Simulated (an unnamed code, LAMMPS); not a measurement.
# Ladder of methods for the high-frequency dielectric constant of rock-salt BaO

Reference value: 3.61 (measured, temperature not stated, no zero-point or thermal correction; as tabulated in Pishtshev (2010), arXiv:1006.0353).

### Question
What do ionic model lewis1985b, ionic model lewis1985c, LDA, PBE, PBEsol give, and how far is each from the reference?

### Answer

```tsv
level (code)	value	cell (Å³/atom)	difference (%)
ionic model lewis1985b (shell model, LAMMPS)	3.90	20.94	+8.0
ionic model lewis1985c (shell model, LAMMPS)	3.91	21.11	+8.3
LDA (unnamed code)	4.28	20.06	+18.6
PBE (unnamed code)	4.18	21.65	+15.8
PBEsol (unnamed code)	4.28	20.68	+18.6
```

Leaving aside ionic model lewis1985b (such potentials are often fitted to it), ionic model lewis1985c (such potentials are often fitted to it): Of the ranked levels PBE (+15.8 %) comes nearest. Once the reference is moved by up to 5.0 % (a margin picked here for doubts on the reference and the settings, and for temperature and zero-point motion) and values within 1.7 % count as equal, the farthest can be PBEsol (+18.6 %) or LDA (+18.6 %). All three density functionals miss the reference by more than 10 %.

The measured value isn't corrected to a static lattice, so vibrations enter the comparison.  Each level is taken at its own relaxed cell. The unnamed code's density-functional and Hartree–Fock values are scalar-relativistic unless marked +SOC, with PAW data made under PBE.

Empirical potentials (ionic model lewis1985b, ionic model lewis1985c) are fitted to chosen data: where that held the value shown, agreement is built in, and what lay outside the fit can be far off.

Differences are worked out from the printed values.

The unnamed code is an electronic-structure program.
